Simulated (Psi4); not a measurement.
**C4H4N2 (pyrazine) at TPSS/cc-pVDZ**

Aim: the energy change on altering one bond length of C4H4N2 (pyrazine) at TPSS/cc-pVDZ, from 2 runs. 

The results are computed with Psi4 1.11.

1 further run of the same task is left out (set aside as unsound or not needed).

**What is known from experiment.**

Pyrazine is a planar aromatic ring with two nitrogen atoms opposite each other, whose lone pairs (n) lie in the ring plane and whose π orbitals extend above and below it.

X-ray absorption of the vapour probes the empty orbitals from the 1s levels. At the carbon K-edge, the ground state has pre-edge peaks at 285.3 eV (1s → 1π*) and 285.8 eV (1s → 2π*), a σ*/Rydberg shoulder near 288.2 eV and a 3π* peak near 289.1 eV [2]. At the nitrogen K-edge, the 1π* and 3π* peaks lie at 398.7 and 402.9 eV [2]. The pre-edge positions come from earlier synchrotron work, to which the energy scale was aligned [2]. The 1π*–3π* separations, 3.8 eV for carbon and 4.2 eV for nitrogen, are unaffected by a uniform offset. A non-relativistic calculation should place the absolute energies too low, by roughly 0.1 eV for carbon and 0.2 eV for nitrogen.

Excitation at 266 nm opens vacancies in the π and n orbitals, giving transient bands assigned with the help of calculated spectra [2]:

- **¹B₂u (ππ*):** C 1s → π at 281.4 eV, seen only in about the first 50 fs [2].
- **¹B₃u (nπ*):** C 1s → π* at 287.2 eV; N 1s → n, 1π* and 3π* near 395.3, 397.6 and 401 eV [2].
- **¹Au (nπ*):** C 1s → π* at 284.2 eV; N 1s → n and 1π* at about 396.4 and 399.5 eV [2].

A carbon 1s → n band centred at 282.2 eV, initially broad, is shared by both nπ* states [2]. These bands belong to moving molecules, so a spectrum computed at one fixed geometry is not their direct counterpart.

The ring mode Q6a in S₁ (¹B₃u) appears as quantum beats in time-resolved photoelectron imaging of a molecular beam. Their Fourier transform gives 560 ± 40 cm⁻¹ for pyrazine-h4 and 550 ± 40 cm⁻¹ for pyrazine-d4, assigned by agreement with the known S₁ frequencies [1]. The difference lies well within the uncertainties and does not determine the isotope shift.

Sources

[1] "Ultrafast Internal Conversion of Aromatic Molecules Studied by Photoelectron Spectroscopy using Sub-20 fs Laser Pulses" (2014, doi:10.3390/molecules19022410)
[2] "Electronic dynamics created at conical intersections and its dephasing in aqueous solution" (2024, doi:10.1038/s41567-024-02703-w)

This is context; the session makes no direct comparison.

**1. The system as given**

C4H4N2: 10 atoms, total charge 0, spin state singlet. SMILES: `c1cnccn1`. The coordinates come from a PBE0-D4/def2-TZVP relaxation.

Bond lengths: C1–C2 1.388 Å, C2–N3 1.327 Å, N3–C4 1.327 Å, C4–C5 1.388 Å, C1–N6 1.327 Å, C5–N6 1.327 Å, C1–H7 1.086 Å, C2–H8 1.086 Å, C4–H9 1.086 Å, C5–H10 1.086 Å. Some angles: C1–C2–N3 122.0°, C2–C1–N6 122.0°, C2–N3–C4 116.1°, N3–C4–C5 122.0°, C4–C5–N6 122.0°, C1–N6–C5 116.1°, C1–C2–H8 120.8°, N3–C2–H8 117.2°, C2–C1–H7 120.8°, N6–C1–H7 117.2°. A long bond or contact: C2–C5 2.645 Å.

**2. The energy at TPSS/cc-pVDZ**

File input.dat:

```
memory 1.6 GB

molecule mol {
  C
  C 1 1.388385
  N 2 1.326633 1 121.96822
  C 3 1.32662 2 116.06406 1 0.00648
  C 4 1.388316 3 121.96891 2 -0.00974
  N 1 1.326647 2 121.96709 3 0.00017
  H 1 1.086137 6 117.21522 5 179.99659
  H 2 1.086159 3 117.21855 4 -179.99679
  H 4 1.086137 3 117.21458 2 -179.99986
  H 5 1.086169 6 117.21206 1 -179.99268
  units angstrom
  symmetry c1
}

set {
  basis cc-pVDZ
  reference rks
  puream true
  e_convergence 1e-09
  d_convergence 1e-08
  scf_type pk
  dft_radial_points 99
  dft_spherical_points 590
}

e, wfn = energy("tpss", return_wfn=True)
oeprop(wfn, "MULLIKEN_CHARGES", "DIPOLE", "MAYER_INDICES", title="TPSS")
```

The run is started by

```sh
$ psi4 -i input.dat -o output.dat -n 1
```

output.dat, shortened:

```text
[...]
  Running in c1 symmetry.
[...]
  Nuclear repulsion =  209.929123798568753
[...]
  Multiplicity = 1
[...]
  Nalpha       = 21
  Nbeta        = 21
[...]
    Number of basis functions: 104
[...]
   @RKS iter   1:  -264.09243645410146    1.83881e-02   6.78911e-03 DIIS/ADIIS
[...]
   @RKS iter  11:  -264.38375579311725   -2.27431e-10   7.47015e-09 DIIS
[...]
    Orbital Energies [Eh]
    ---------------------
    Doubly Occupied:
       1A    -14.126729     2A    -14.126696     3A    -10.042721
       4A    -10.042714     5A    -10.042357     6A    -10.042350
       7A     -0.923883     8A     -0.851242     9A     -0.725260
      10A     -0.610201    11A     -0.608512    12A     -0.482797
      13A     -0.470354    14A     -0.447648    15A     -0.396934
      16A     -0.391685    17A     -0.349730    18A     -0.303175
      19A     -0.265451    20A     -0.253807    21A     -0.206254
[...]
  @RKS Final Energy:  -264.38375579311725
   => Energetics <=
    Nuclear Repulsion Energy =            209.9291237985687530
    One-Electron Energy =                -771.7408248200976004
    Two-Electron Energy =                 334.5457670588776864
    DFT Exchange-Correlation Energy =     -37.1178218304660916
    Empirical Dispersion Energy =           0.0000000000000000
    VV10 Nonlocal Energy =                  0.0000000000000000
    Total Energy =                       -264.3837557931172455
[...]
 Multipole Moments:
 ------------------------------------------------------------------------------------
     Multipole            Electronic (a.u.)      Nuclear  (a.u.)        Total (a.u.)
 ------------------------------------------------------------------------------------
 L = 1.  Multiply by 2.5417464519 to convert [e a0] to [Debye]
 Dipole X            :         -0.0000670            0.0001284            0.0000614
 Dipole Y            :          0.0000133            0.0000364            0.0000497
 Dipole Z            :          0.0000554           -0.0000363            0.0000192
 Magnitude           :                                                    0.0000813
[...]
  Mulliken Charges: (a.u.)
   Center  Symbol    Alpha    Beta     Spin     Total
       1     C     2.96034  2.96034  0.00000  0.07932
       2     C     2.96035  2.96035  0.00000  0.07931
       3     N     3.58593  3.58593  0.00000 -0.17187
       4     C     2.96033  2.96033  0.00000  0.07935
       5     C     2.96035  2.96035  0.00000  0.07930
       6     N     3.58595  3.58595  0.00000 -0.17189
       7     H     0.49669  0.49669  0.00000  0.00662
       8     H     0.49669  0.49669  0.00000  0.00663
       9     H     0.49669  0.49669  0.00000  0.00661
      10     H     0.49669  0.49669  0.00000  0.00663
[...]
```

Run time: 72 s. Hardware: 1 thread of Intel Xeon Platinum 8488C (Sapphire Rapids), shared host; peak memory 0.73 GiB.

**3. The distorted shape: energy and gradient at TPSS/cc-pVDZ**

File job.json:

```json
{
 "schema_name": "qcschema_input",
 "schema_version": 1,
 "molecule": {
  "schema_name": "qcschema_molecule",
  "schema_version": 2,
  "symbols": ["C", "C", "N", "C", "C", "N", "H", "H", "H", "H"],
  "geometry": [0.05072025, -0.0110001, -0.03704052, -1.79214067, -0.52009231, 1.75971108, -2.68787085, 1.25813997, 3.28301931, -1.71919724, 3.55151159, 2.98822203, 0.12366368, 4.06060381, 1.1916594, 1.01958283, 2.28237153, -0.33164882, 1.60891282, -3.27413948, -2.74142569, -2.56088126, -2.41151919, 1.97060451, -2.42746659, 5.03475763, 4.21748888, 0.89240427, 5.95203069, 0.980577],
  "molecular_charge": 0,
  "molecular_multiplicity": 1,
  "fix_symmetry": "c1",
  "fix_com": true,
  "fix_orientation": true
 },
 "driver": "gradient",
 "model": {
  "method": "tpss",
  "basis": "cc-pVDZ"
 },
 "keywords": {
  "puream": true,
  "e_convergence": 1e-09,
  "d_convergence": 1e-08,
  "scf_type": "pk",
  "dft_radial_points": 99,
  "dft_spherical_points": 590
 }
}
```

The run is started by

```sh
$ psi4 --qcschema job.json -n 1 --memory 1600MB
```

stdout, shortened:

```text
[...]
  Running in c1 symmetry.
[...]
  Nuclear repulsion =  206.276671007437955
[...]
  Multiplicity = 1
[...]
  Nalpha       = 21
  Nbeta        = 21
[...]
    Number of basis functions: 104
[...]
   @RKS iter   1:  -263.65902473626574    2.41091e-01   7.94605e-03 ADIIS/DIIS
[...]
   @RKS iter  15:  -264.22180895225677   -2.29079e-11   6.98050e-09 DIIS
[...]
  @RKS Final Energy:  -264.22180895225677
   => Energetics <=
    Nuclear Repulsion Energy =            206.2766710074379546
    One-Electron Energy =                -763.5456817265003338
    Two-Electron Energy =                 329.9360595165911150
    DFT Exchange-Correlation Energy =     -36.8888577497854513
    Empirical Dispersion Energy =           0.0000000000000000
    VV10 Nonlocal Energy =                  0.0000000000000000
    Total Energy =                       -264.2218089522567652
[...]
 Multipole Moments:
 ------------------------------------------------------------------------------------
     Multipole            Electronic (a.u.)      Nuclear  (a.u.)        Total (a.u.)
 ------------------------------------------------------------------------------------
 L = 1.  Multiply by 2.5417464519 to convert [e a0] to [Debye]
 Dipole X            :         33.8410692          -34.1867708           -0.3457016
 Dipole Y            :        -71.7189154           72.5708481            0.8519327
 Dipole Z            :        -59.8611915           60.5021501            0.6409586
 Magnitude           :                                                    1.1207706
[...]
  -Total Gradient:
     Atom            X                  Y                   Z
    ------   -----------------  -----------------  -----------------
       1       -0.030771637387    -0.014329193678     0.028129540494
       2        0.004635421396     0.037607937604     0.007127813801
       3        0.006217930528    -0.003644412542    -0.007768293334
       4        0.002100425579    -0.007641177098    -0.004709680963
       5       -0.003540521824    -0.021860192860    -0.003227922937
       6        0.004127881426     0.047926896810     0.010988768073
       7        0.015776157512    -0.030839237404    -0.026675846142
       8        0.002456430040     0.006097177134    -0.000655937511
       9        0.002182673796    -0.005677393592    -0.004137931508
      10       -0.003184938313    -0.007642703372     0.000928934023
[...]
```

Run time: 94 s. Hardware: 1 thread of Intel Xeon Platinum 8488C (Sapphire Rapids), shared host; peak memory 0.74 GiB.

**4. What came out**

Level: TPSS/cc-pVDZ.

```
                                                         quantity          value
                                        first shape: total energy  -264.38376 Eh
                                       first shape: dipole moment         0.00 D
                                         first shape: HOMO energy       -5.61 eV
                                         first shape: LUMO energy       -2.07 eV
                                       first shape: HOMO–LUMO gap        3.55 eV
                                    distorted shape: total energy  -264.22181 Eh
                                   distorted shape: dipole moment         2.85 D
                                     distorted shape: HOMO energy       -5.87 eV
                                     distorted shape: LUMO energy       -3.80 eV
                                   distorted shape: HOMO–LUMO gap        2.07 eV
                        distorted shape: largest force on an atom     2.537 eV/Å
energy change with the C1–H7 bond stretched from 1.086 to 2.389 Å       4.407 eV
```

What this shows: One bond (distorted shape) is far stretched, which a spin-restricted single reference describes badly; a broken-symmetry solution may lie lower. With the C1–H7 bond stretched from 1.086 to 2.389 Å the energy rises by 4.41 eV (102 kcal/mol). The first shape isn't relaxed at this level, so the change isn't measured from a minimum. A restricted reference can't describe the breaking bond well at this length.
